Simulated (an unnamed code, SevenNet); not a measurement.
# Body-centred tetragonal In, volume per atom

Reference value: 25.70 Å³/atom (measured, copied from a table, unchecked, extrapolated to 0 K and zero-point effects removed; as tabulated in Lejaeghere et al. (2013), arXiv:1204.2733).

| level (code) | value (Å³/atom) | error (%) |
|---|---|---|
| SevenNet-l3i5 | 27.69 | +7.7 |
| LDA (unnamed code) | 24.60 | -4.3 |
| PBE (unnamed code) | 27.47 | +6.9 |
| RPBE (unnamed code) | 28.76 | +11.9 |
| PBE-D3(BJ) (unnamed code) | 26.06 | +1.4 |
| PBE-D4 (unnamed code) | 26.07 | +1.4 |
| rVV10 (unnamed code) | 28.11 | +9.4 |
| r²SCAN-D4 (unnamed code) | 25.86 | +0.6 |
| HSE06 (unnamed code) | 26.77 | +4.2 |

Once the reference is moved by up to 2.0 % (a margin picked here for doubts on the reference and the settings) and values within 0.3 % count as equal, the nearest can be r²SCAN-D4 (+0.6 %), PBE-D3(BJ) (+1.4 %), PBE-D4 (+1.4 %) or LDA (-4.3 %). Farthest off among them: RPBE (+11.9 %).

RPBE: the cell is over a tenth larger than the published one: the level's own overestimate first of all, though another phase or state, or a fault of the published cell, is possible. HSE06: exact exchange on metals is sensitive to the k mesh and can open a false gap. HSE06: the run warned that the count of filled bands differs between k points. Cutoffs and k meshes differ between the levels. The unnamed code's density-functional and Hartree–Fock values are scalar-relativistic unless marked +SOC, with PAW data made under PBE.

Machine-learned potentials (SevenNet-l3i5) are trained on DFT data: a solid inside that data is no test of them.

Differences are worked out from the printed values.

The unnamed code is a first-principles code.
